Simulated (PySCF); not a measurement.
# OH− (hydroxide): B2PLYP/6-31G(d) (spherical functions)

Aim: the vertical ionisation energy of OH− (hydroxide) at B2PLYP/6-31G* (spherical functions), from 2 runs. The job is set up through a Python script.

The results are computed with PySCF 2.14.0.

7 further runs of the same task are left out: 7 set aside as unsound or not needed.

### 1 The molecule

OH−: 2 atoms, total charge -1, spin state singlet. SMILES: `[OH-]`. The coordinates come from a PBE0-D4/def2-TZVPD relaxation.

Bond lengths: O1–H2 0.964 Å.

### 2 A single-point energy at B2PLYP/6-31G(d) (spherical functions)

calc.py reads:

```python
# [OH-]
from pyscf import gto, dft, mp

mol = gto.M(
    atom='''
O      0.778189    -0.249066     0.401567
H     -0.778189     0.249066    -0.401567
''',
    max_memory=1860,
    spin=0,
    unit='bohr',
    basis='6-31g*',
    charge=-1,
    verbose=4,
)

ks = dft.RKS(mol, xc='0.53*HF + 0.47*B88, 0.73*LYP')
ks.conv_tol = 1e-10
ks.grids.level = 5
ks.kernel()
if not ks.converged:
    ks = ks.newton().run(ks.mo_coeff, ks.mo_occ)

pt = mp.MP2(ks, frozen=1).run()
e_tot = ks.e_tot + 0.27 * pt.e_corr
print('PT2 part  %.8f' % (0.27 * pt.e_corr))
print(f'total energy: {e_tot:.8f} hartree')
```

Command:

```sh
OMP_NUM_THREADS=1 python calc.py
```

Standard output:

```text
PySCF version 2.14.0

[INPUT] num. atoms = 2
[INPUT] num. electrons = 10
[INPUT] charge = -1
[INPUT] spin (= nelec alpha-beta = 2S) = 0
[INPUT] symmetry False subgroup None
[INPUT] Mole.unit = bohr
[INPUT] Symbol           X                Y                Z      unit          X                Y                Z       unit  Magmom
[INPUT]  1 O      0.411799884589  -0.131800051215   0.212500105058 AA    0.778189000000  -0.249066000000   0.401567000000 Bohr   0.0
[INPUT]  2 H     -0.411799884589   0.131800051215  -0.212500105058 AA   -0.778189000000   0.249066000000  -0.401567000000 Bohr   0.0

nuclear repulsion = 4.39356739121842
number of shells = 8
number of NR pGTOs = 31
number of NR cGTOs = 16
basis = 6-31g*
ecp = {}

******** <class 'pyscf.dft.rks.RKS'> ********
method = RKS
initial guess = minao
damping factor = 0
level_shift factor = 0
DIIS = <class 'pyscf.scf.diis.CDIIS'>
diis_start_cycle = 1
diis_space = 8
diis_damp = 0
SCF conv_tol = 1e-10
SCF conv_tol_grad = None
SCF max_cycles = 50
direct_scf = True
direct_scf_tol = 1e-13
XC library pyscf.dft.libxc version 7.0.0
    S. Lehtola, C. Steigemann, M. J.T. Oliveira, and M. A.L. Marques.,  SoftwareX 7, 1–5 (2018)
XC functionals = 0.53*HF + 0.47*B88, 0.73*LYP
    A. D. Becke.,  Phys. Rev. A 38, 3098 (1988)
    C. Lee, W. Yang, and R. G. Parr.,  Phys. Rev. B 37, 785 (1988)
    B. Miehlich, A. Savin, H. Stoll, and H. Preuss.,  Chem. Phys. Lett. 157, 200 (1989)
radial grids:
    Treutler-Ahlrichs [JCP 102, 346 (1995); DOI:10.1063/1.469408] (M4) radial grids

becke partition: Becke, JCP 88, 2547 (1988); DOI:10.1063/1.454033
pruning grids: <function nwchem_prune>
grids dens level: 5
symmetrized grids: False
atomic radii adjust function: <function treutler_atomic_radii_adjust>
small_rho_cutoff = 0
Set gradient conv threshold to 1e-05
Initial guess from minao.
tot grids = 66520
init E= -75.3966698768116
  HOMO = -0.40898806633679  LUMO = 0.106275684101759  gap/eV = 14.02104
cycle= 1 E= -75.4158558961714  delta_E= -0.0192  |g|= 0.936  |ddm|= 1.02
  HOMO = 0.297925574848564  LUMO = 0.518052228665065  gap/eV = 5.98995
cycle= 2 E= -75.4146000573873  delta_E= 0.00126  |g|= 0.959  |ddm|= 1.52
  HOMO = 0.0839680717873905  LUMO = 0.473071995229276  gap/eV = 10.58806
cycle= 3 E= -75.5851929066237  delta_E= -0.171  |g|= 0.0136  |ddm|= 0.801
  HOMO = 0.0834939391083336  LUMO = 0.480929600613823  gap/eV = 10.81478
cycle= 4 E= -75.5852598395639  delta_E= -6.69e-05  |g|= 0.00411  |ddm|= 0.017
  HOMO = 0.0820905405731628  LUMO = 0.48068231956149  gap/eV = 10.84623
cycle= 5 E= -75.5852646953658  delta_E= -4.86e-06  |g|= 0.000851  |ddm|= 0.00455
  HOMO = 0.0818196212719825  LUMO = 0.480772968145616  gap/eV = 10.85607
cycle= 6 E= -75.5852649290434  delta_E= -2.34e-07  |g|= 5.52e-05  |ddm|= 0.0011
  HOMO = 0.0818141385608122  LUMO = 0.480770365173212  gap/eV = 10.85615
cycle= 7 E= -75.5852649306562  delta_E= -1.61e-09  |g|= 7.98e-06  |ddm|= 0.000143
  HOMO = 0.08181266655474  LUMO = 0.480771307531264  gap/eV = 10.85622
cycle= 8 E= -75.5852649306721  delta_E= -1.59e-11  |g|= 5.82e-07  |ddm|= 8.85e-06
  HOMO = 0.0818124639946801  LUMO = 0.480771270731352  gap/eV = 10.85622
Extra cycle  E= -75.5852649306721  delta_E= 1.42e-14  |g|= 4.08e-07  |ddm|= 5.95e-07
converged SCF energy = -75.5852649306721

******** <class 'pyscf.mp.mp2.RMP2'> ********
nocc = 4, nmo = 15
frozen orbitals 1
E(RMP2) = -75.8056588673389  E_corr = -0.220393936666803
E(SCS-RMP2) = -75.7992803787037  E_corr = -0.214015448031575
E_corr(same-spin) = -0.0582199338099105
E_corr(oppo-spin) = -0.162174002856893
PT2 part  -0.05950636
total energy: -75.64477129 hartree
```

Run time: 1.3 s. Hardware: 1 thread of Arm Neoverse V1, shared host; peak memory 0.16 GiB.

### 3 Doublet neutral OH

input.py reads:

```python
from pyscf import gto, dft, mp

mol = gto.M(
    atom=[
    ('O', (0.411800, -0.131800, 0.212500)),
    ('H', (-0.411800, 0.131800, -0.212500)),
],
    basis='6-31g*',
    verbose=4,
    max_memory=1860,
    spin=1,
)

mf = dft.UKS(mol, xc='0.53*HF + 0.47*B88, 0.73*LYP')
mf.grids.level = 5
mf.conv_tol = 1e-10
mf.kernel()
if not mf.converged:
    mf = mf.newton().run(mf.mo_coeff, mf.mo_occ)

pt = mp.MP2(mf, frozen=1).run()
e_tot = mf.e_tot + 0.27 * pt.e_corr
print('PT2 part  %.8f' % (0.27 * pt.e_corr))
print('Final energy', e_tot)
```

Command:

```sh
OMP_NUM_THREADS=1 python input.py
```

Standard output:

```text
PySCF version 2.14.0

[INPUT] num. atoms = 2
[INPUT] num. electrons = 9
[INPUT] charge = 0
[INPUT] spin (= nelec alpha-beta = 2S) = 1
[INPUT] symmetry False subgroup None
[INPUT] Mole.unit = angstrom
[INPUT] Symbol           X                Y                Z      unit          X                Y                Z       unit  Magmom
[INPUT]  1 O      0.411800000000  -0.131800000000   0.212500000000 AA    0.778189218096  -0.249065903218   0.401566801470 Bohr   0.0
[INPUT]  2 H     -0.411800000000   0.131800000000  -0.212500000000 AA   -0.778189218096   0.249065903218  -0.401566801470 Bohr   0.0

nuclear repulsion = 4.39356704194782
number of shells = 8
number of NR pGTOs = 31
number of NR cGTOs = 16
basis = 6-31g*
ecp = {}

******** <class 'pyscf.dft.uks.UKS'> ********
method = UKS
initial guess = minao
damping factor = 0
level_shift factor = 0
DIIS = <class 'pyscf.scf.diis.CDIIS'>
diis_start_cycle = 1
diis_space = 8
diis_damp = 0
SCF conv_tol = 1e-10
SCF conv_tol_grad = None
SCF max_cycles = 50
direct_scf = True
direct_scf_tol = 1e-13
number electrons alpha = 5  beta = 4
XC library pyscf.dft.libxc version 7.0.0
    S. Lehtola, C. Steigemann, M. J.T. Oliveira, and M. A.L. Marques.,  SoftwareX 7, 1–5 (2018)
XC functionals = 0.53*HF + 0.47*B88, 0.73*LYP
    A. D. Becke.,  Phys. Rev. A 38, 3098 (1988)
    C. Lee, W. Yang, and R. G. Parr.,  Phys. Rev. B 37, 785 (1988)
    B. Miehlich, A. Savin, H. Stoll, and H. Preuss.,  Chem. Phys. Lett. 157, 200 (1989)
radial grids:
    Treutler-Ahlrichs [JCP 102, 346 (1995); DOI:10.1063/1.469408] (M4) radial grids

becke partition: Becke, JCP 88, 2547 (1988); DOI:10.1063/1.454033
pruning grids: <function nwchem_prune>
grids dens level: 5
symmetrized grids: False
atomic radii adjust function: <function treutler_atomic_radii_adjust>
small_rho_cutoff = 0
Set gradient conv threshold to 1e-05
tot grids = 66520
init E= -75.3966698203946
[... the frontier-level lines of each cycle are left out ...]


cycle= 1 E= -75.59335719941  delta_E= -0.197  |g|= 0.191  |ddm|= 0.823
cycle= 2 E= -75.6051088734396  delta_E= -0.0118  |g|= 0.113  |ddm|= 0.213
cycle= 3 E= -75.6099635566594  delta_E= -0.00485  |g|= 0.0193  |ddm|= 0.0884
cycle= 4 E= -75.6101490151353  delta_E= -0.000185  |g|= 0.00433  |ddm|= 0.0151
cycle= 5 E= -75.610167011086  delta_E= -1.8e-05  |g|= 0.00135  |ddm|= 0.00541
cycle= 6 E= -75.6101698230582  delta_E= -2.81e-06  |g|= 0.000314  |ddm|= 0.00282
cycle= 7 E= -75.6101700168477  delta_E= -1.94e-07  |g|= 5.89e-05  |ddm|= 0.000897
cycle= 8 E= -75.6101700229536  delta_E= -6.11e-09  |g|= 8.48e-06  |ddm|= 0.000173
cycle= 9 E= -75.610170023037  delta_E= -8.34e-11  |g|= 8e-07  |ddm|= 1.63e-05
Extra cycle  E= -75.6101700230383  delta_E= -1.31e-12  |g|= 4.9e-07  |ddm|= 1.28e-06
converged SCF energy = -75.6101700230383  <S^2> = 0.75289223  2S+1 = 2.0028901

******** <class 'pyscf.mp.ump2.UMP2'> ********
nocc = (np.int64(4), np.int64(3)), nmo = (15, 15)
frozen orbitals 1
E(UMP2) = -75.7735279742067  E_corr = -0.163357951168338
E(SCS-UMP2) = -75.7714608284807  E_corr = -0.161290805442345
E_corr(same-spin) = -0.0400831568765316
E_corr(oppo-spin) = -0.123274794291806
PT2 part  -0.04410665
Final energy -75.65427666985377
```

Wall time 1.8 s (1 thread of Arm Neoverse V1, shared host); peak memory 0.17 GiB.

### 4 Results

Level: B2PLYP/6-31G* (spherical functions), 1 core orbital frozen.

| quantity | value |
| --- | --- |
| singlet OH−: total energy | -75.64477 Eh |
| singlet OH−: HOMO energy (SCF part's orbitals) | 2.23 eV |
| singlet OH−: LUMO energy (SCF part's orbitals) | 13.08 eV |
| singlet OH−: HOMO–LUMO gap (to an unbound level, set by the basis) | 10.86 eV |
| doublet neutral OH: total energy | -75.65428 Eh |
| doublet neutral OH: dipole moment (SCF part) | 1.81 D |
| doublet neutral OH: HOMO energy (SCF part's orbitals) (highest over α and β) | -10.53 eV |
| doublet neutral OH: LUMO energy (SCF part's orbitals) (lowest over α and β) | -0.95 eV |
| doublet neutral OH: ⟨S²⟩ | 0.753 |
| vertical detachment energy (to the doublet neutral) | -0.259 eV |

**Reading.** The species is unbound against losing an electron at this level, by 0.26 eV (−25.0 kJ/mol); missing correlation or diffuse functions can give that sign where the real anion is bound. The HOMO (singlet OH−) lies at positive energy, 2.23 eV; only total energies tell whether the electron is bound.
